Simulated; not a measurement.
According to LDA (plane waves, PAW), InAs in the zinc blende structure (F-43m) relaxes to a = 6.026 Å. In has 4 nearest neighbours from 2.61 Å (tetrahedral); As has 4 nearest neighbours from 2.61 Å (tetrahedral). Its formation energy from the elements is -0.21 eV/atom, with no fitted shifts.

Electronic character: no gap, with almost no states at the Fermi level (zero-gap or semimetallic).

An equation-of-state fit gives a bulk modulus of 60.0 GPa. The relaxed-ion elastic constants in GPa are C11 = 84.4, C12 = 47.9, C44 = 37.9. The elastic constants imply a Debye temperature near 244 K. The highest mode at Γ lies at 215 cm⁻¹.

Measured, for comparison: gap (eV) 0.44 [E0, Γ; static lattice; as given in arXiv:2302.06325] against 0.00 (no spin–orbit coupling); a (Å) 6.047 [static lattice; 0 K; as given in Daniel Mejia-Rodriguez, S. B. Trickey, Physical review. B. (2018), arXiv:1807.09216] against 6.026; B₀ (GPa) 58.6 [static lattice; 0 K; as given in Daniel Mejia-Rodriguez, S. B. Trickey, Physical review. B. (2018), arXiv:1807.09216] against 60.0. The calculation is for a static lattice.

Symmetry was held in the LDA relaxation. As this level gives no gap, shear constants depend on the k-mesh and smearing (Fermi–Dirac, 0.1 eV here). As this level gives no gap, phonon frequencies hold no LO–TO term and depend on the k-mesh and smearing (Fermi–Dirac, 0.1 eV here). The references are the lowest solids computed at this level, not always the standard phases. Spin–orbit coupling is left out wherever it is not named.

Potentials: the earlier of the program's two PAW sets. The files were generated under PBE; for other functionals the program regenerates the frozen cores, and for LDA and PBEsol the local potential too.
